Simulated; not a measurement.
**AlC (doublet): inputs that go wrong**

2 inputs are run for AlC (doublet) as typed; the log has to tell whether the result can be used and what must change.

Program: an electronic-structure code, Gaussian basis. Level of theory: the settings change from run to run. These are calculated values, not measurements.

13 further runs of the same task are left out: 5 that didn't finish, 8 set aside as unsound or not needed.

**1. The system**

The geometry is a PBE0/def2-TZVP stationary point (not a proven minimum).

2 atoms, charge 0, spin multiplicity 2.

Atoms are counted from 1 here; the program's logs count them from 0.

Bond lengths: Al1–C2 1.956 Å.

**2. Attempt 1**

Contents of in.yaml:

```yaml
crystal:
  periodic: [false, false, false]
  atoms:
    - {symbol: Al, position_ang: [0.000000, 0.000000, 0.000000]}
    - {symbol: C, position_ang: [0.000000, 0.000000, 1.955903]}
basis:
  gaussian: {orbitals: 6-31G}
magnetization: {spin_polarized: false, initial_magnetization: 1}
correlation: {method: fic_mrcisd_q_relaxed, electrons: outside_noble_gas, active_space: {window: {electrons: 1, orbitals: 4}, states: [{multiplicity: 2, weights: [1, 1, 1]}]}}
```

Launch:

```bash
$ dft run in.yaml --threads 1 --pin off --events-out ev --progress --plain --max-ram 2393MiB
```

The log of the run:

```text
Functional definition: HF
  name "HF"
  cite "Fock, Z. Phys. 61, 126 (1930) doi:10.1007/BF01340294"
  parent pbe
  exchange = exact_x
  correlation = 0
451 factors; integrals over basis functions are off by at most 1.2e-7 eV
mean field evaluation 1: about -7604.2524 eV, gradient 1.4e1 eV
mean field evaluation 2: about -7604.2783 eV, gradient 1.4e1 eV
mean field evaluation 4: about -7605.4022 eV, gradient 2.6e0 eV
mean field evaluation 8: about -7605.5969 eV, gradient 3.5e-1 eV
mean field evaluation 16: about -7605.5991 eV, gradient 2.8e-6 eV
mean field evaluation 32: about -7606.2724 eV, gradient 1.2e-4 eV
mean field evaluation 64: about -7605.5991 eV, gradient 1.2e-6 eV
mean field evaluation 96: about -7606.0076 eV, gradient 1.4e-4 eV
mean field evaluation 128: about -7606.2680 eV, gradient 5.8e-1 eV
mean field evaluation 160: about -7606.0076 eV, gradient 2.0e-2 eV
mean field evaluation 192: about -7605.5991 eV, gradient 7.1e-2 eV
mean field evaluation 224: about -7606.2724 eV, gradient 3.9e-6 eV
mean field -7606.27237194 eV, -279.5253539522 hartree, gradient 3.9e-6 eV, S^2 0.750000; 16 other end points of the search recorded, 0 dependent functions left out
[... 1 line left out ...]
state -7605.95525400 eV, -279.5137000827 hartree
state -7605.84256009 eV, -279.5095586580 hartree
state -7601.27586726 eV, -279.3417357918 hartree
contracted CI cycle   1: correlation 0.00000000 eV, 0.0000000000 hartree, residual 1.00e1 eV
contracted CI cycle   2: correlation -2.49316779 eV, -0.0916222263 hartree, residual 2.90e0 eV
contracted CI cycle   3: correlation -2.77159976 eV, -0.1018544125 hartree, residual 1.24e0 eV
contracted CI cycle   4: correlation -2.82405346 eV, -0.1037820504 hartree, residual 4.91e-1 eV
contracted CI cycle   5: correlation -2.83442307 eV, -0.1041631265 hartree, residual 2.83e-1 eV
contracted CI cycle   6: correlation -2.83880985 eV, -0.1043243378 hartree, residual 2.24e-1 eV
contracted CI cycle   7: correlation -2.84194895 eV, -0.1044396976 hartree, residual 1.69e-1 eV
contracted CI cycle   8: correlation -2.84350615 eV, -0.1044969238 hartree, residual 1.16e-1 eV
contracted CI cycle   9: correlation -2.84425393 eV, -0.1045244041 hartree, residual 8.45e-2 eV
contracted CI cycle  10: correlation -2.84465076 eV, -0.1045389874 hartree, residual 6.26e-2 eV
contracted CI cycle  11: correlation -2.84487510 eV, -0.1045472316 hartree, residual 4.66e-2 eV
contracted CI cycle  12: correlation -2.84499910 eV, -0.1045517885 hartree, residual 3.58e-2 eV
contracted CI cycle  13: correlation -2.84506441 eV, -0.1045541887 hartree, residual 2.25e-2 eV
contracted CI cycle  14: correlation -2.84509194 eV, -0.1045552002 hartree, residual 1.49e-2 eV
contracted CI cycle  15: correlation -2.84510500 eV, -0.1045556804 hartree, residual 1.07e-2 eV
contracted CI cycle  16: correlation -2.84511098 eV, -0.1045559001 hartree, residual 7.13e-3 eV
contracted CI cycle  17: correlation -2.84511342 eV, -0.1045559899 hartree, residual 4.19e-3 eV
contracted CI cycle  18: correlation -2.84511416 eV, -0.1045560167 hartree, residual 2.02e-3 eV
contracted CI cycle  19: correlation -2.84511431 eV, -0.1045560223 hartree, residual 8.04e-4 eV
contracted CI cycle  20: correlation -2.84511433 eV, -0.1045560232 hartree, residual 3.28e-4 eV
state -7605.95525400 eV, -279.5137000827 hartree; corrected -7609.19002948 eV, -279.6325758891 hartree
contracted CI cycle   1: correlation 0.00000000 eV, 0.0000000000 hartree, residual 1.03e1 eV
contracted CI cycle   2: correlation -2.60568359 eV, -0.0957571058 hartree, residual 3.23e0 eV
contracted CI cycle   3: correlation -2.94330280 eV, -0.1081643829 hartree, residual 1.45e0 eV
contracted CI cycle   4: correlation -3.01626889 eV, -0.1108458374 hartree, residual 6.68e-1 eV
contracted CI cycle   5: correlation -3.03830325 eV, -0.1116555851 hartree, residual 4.76e-1 eV
contracted CI cycle   6: correlation -3.05074251 eV, -0.1121127193 hartree, residual 3.61e-1 eV
contracted CI cycle   7: correlation -3.05772282 eV, -0.1123692410 hartree, residual 2.38e-1 eV
[... 272 lines left out ...]
contracted CI cycle 257: correlation -3.63123604 eV, -0.1334454631 hartree, residual 4.79e0 eV
contracted CI cycle 258: correlation 6.62567564 eV, 0.2434890889 hartree, residual 1.41e1 eV
contracted CI cycle 259: correlation -3.63123604 eV, -0.1334454631 hartree, residual 4.79e0 eV
contracted CI cycle 260: correlation 6.62567564 eV, 0.2434890889 hartree, residual 1.41e1 eV
contracted CI cycle 261: correlation -3.63123604 eV, -0.1334454631 hartree, residual 4.79e0 eV
contracted CI cycle 262: correlation 6.62567564 eV, 0.2434890889 hartree, residual 1.41e1 eV
contracted CI cycle 263: correlation -3.63123604 eV, -0.1334454631 hartree, residual 4.79e0 eV
contracted CI cycle 264: correlation 6.62567564 eV, 0.2434890889 hartree, residual 1.41e1 eV
contracted CI cycle 265: correlation -3.63123604 eV, -0.1334454631 hartree, residual 4.79e0 eV
contracted CI cycle 266: correlation 6.62567564 eV, 0.2434890889 hartree, residual 1.41e1 eV
contracted CI cycle 267: correlation -3.63123604 eV, -0.1334454631 hartree, residual 4.79e0 eV
contracted CI cycle 268: correlation 6.62567564 eV, 0.2434890889 hartree, residual 1.41e1 eV
contracted CI cycle 269: correlation -3.63123604 eV, -0.1334454631 hartree, residual 4.79e0 eV
contracted CI cycle 270: correlation 6.62567564 eV, 0.2434890889 hartree, residual 1.41e1 eV
contracted CI cycle 271: correlation -3.63123604 eV, -0.1334454631 hartree, residual 4.79e0 eV
contracted CI cycle 272: correlation 6.62567564 eV, 0.2434890889 hartree, residual 1.41e1 eV
contracted CI cycle 273: correlation -3.63123604 eV, -0.1334454631 hartree, residual 4.79e0 eV
contracted CI cycle 274: correlation 6.62567564 eV, 0.2434890889 hartree, residual 1.41e1 eV
contracted CI cycle 275: correlation -3.63123604 eV, -0.1334454631 hartree, residual 4.79e0 eV
contracted CI cycle 276: correlation 6.62567564 eV, 0.2434890889 hartree, residual 1.41e1 eV
contracted CI cycle 277: correlation -3.63123604 eV, -0.1334454631 hartree, residual 4.79e0 eV
contracted CI cycle 278: correlation 6.62567564 eV, 0.2434890889 hartree, residual 1.41e1 eV
contracted CI cycle 279: correlation -3.63123604 eV, -0.1334454631 hartree, residual 4.79e0 eV
contracted CI cycle 280: correlation 6.62567564 eV, 0.2434890889 hartree, residual 1.41e1 eV
contracted CI cycle 281: correlation -3.63123604 eV, -0.1334454631 hartree, residual 4.79e0 eV
contracted CI cycle 282: correlation 6.62567564 eV, 0.2434890889 hartree, residual 1.41e1 eV
contracted CI cycle 283: correlation -3.63123604 eV, -0.1334454631 hartree, residual 4.79e0 eV
contracted CI cycle 284: correlation 6.62567564 eV, 0.2434890889 hartree, residual 1.41e1 eV
contracted CI cycle 285: correlation -3.63123604 eV, -0.1334454631 hartree, residual 4.79e0 eV
contracted CI cycle 286: correlation 6.62567564 eV, 0.2434890889 hartree, residual 1.41e1 eV
contracted CI cycle 287: correlation -3.63123604 eV, -0.1334454631 hartree, residual 4.79e0 eV
contracted CI cycle 288: correlation 6.62567564 eV, 0.2434890889 hartree, residual 1.41e1 eV
contracted CI cycle 289: correlation -3.63123604 eV, -0.1334454631 hartree, residual 4.79e0 eV
contracted CI cycle 290: correlation 6.62567564 eV, 0.2434890889 hartree, residual 1.41e1 eV
contracted CI cycle 291: correlation -3.63123604 eV, -0.1334454631 hartree, residual 4.79e0 eV
contracted CI cycle 292: correlation 6.62567564 eV, 0.2434890889 hartree, residual 1.41e1 eV
contracted CI cycle 293: correlation -3.63123604 eV, -0.1334454631 hartree, residual 4.79e0 eV
contracted CI cycle 294: correlation 6.62567564 eV, 0.2434890889 hartree, residual 1.41e1 eV
contracted CI cycle 295: correlation -3.63123604 eV, -0.1334454631 hartree, residual 4.79e0 eV
contracted CI cycle 296: correlation 6.62567564 eV, 0.2434890889 hartree, residual 1.41e1 eV
contracted CI cycle 297: correlation -3.63123604 eV, -0.1334454631 hartree, residual 4.79e0 eV
contracted CI cycle 298: correlation 6.62567564 eV, 0.2434890889 hartree, residual 1.41e1 eV
contracted CI cycle 299: correlation -3.63123604 eV, -0.1334454631 hartree, residual 4.79e0 eV
contracted CI cycle 300: correlation 6.62567564 eV, 0.2434890889 hartree, residual 1.41e1 eV
state -7601.27586726 eV, -279.3417357918 hartree; corrected -7586.14832536 eV, -278.7858088811 hartree
WARN: 1 active orbitals are nearly empty or full. The corrections depend on them more than the energy does, and are more stable in an active space without them
WARN: the results are in doubt because the state at -7601.27586726 eV, -279.3417357918 hartree has the weight 0.36 in contracted CI; more orbitals belong in the active space
WARN: the results are in doubt because the states' residual is 1.4e1 eV, above 1.3e-3 eV
Total energy: -7601.60727684 eV, -279.3539148694 hartree
In doubt: the state at -7601.27586726 eV, -279.3417357918 hartree has the weight 0.36 in contracted CI; more orbitals belong in the active space
In doubt: the states' residual is 1.4e1 eV, above 1.3e-3 eV
```

Run time: 2.4 s. Hardware: 1 thread of Arm Neoverse V2, shared host.

Diagnosis: The run did not converge.

**3. Attempt 2**

Contents of in.yaml:

```yaml
crystal:
  periodic: [false, false, false]
  atoms:
    - {symbol: Al, position_ang: [0.000000, 0.000000, 0.000000]}
    - {symbol: C, position_ang: [0.000000, 0.000000, 1.955903]}
basis:
  gaussian: {orbitals: 6-31G}
magnetization: {spin_polarized: false, initial_magnetization: 1}
correlation: {method: fic_mrcisd_q, electrons: outside_noble_gas, active_space: {window: {electrons: 3, orbitals: 3}, places: [1, 2]}}
```

The command is unchanged.

The log of the run:

```text
Error: invalid value for `correlation.active_space`: name one of window, places and ras
```

Wall time 0.03 s (1 thread of Arm Neoverse V2, shared host).

Diagnosis: The run was refused. The active space is defined twice. To mend it, keep one definition.

**4. Summary**

```tsv
attempt	level	ended	cause	time
1	MRCISD+Q(relaxed)(1,4)/6-31G	not converged	see the log	2.4 s
2	MRCISD+Q(3,3)/6-31G	refused	the active space is defined twice	0.03 s
```

1 not converged, 1 refused.
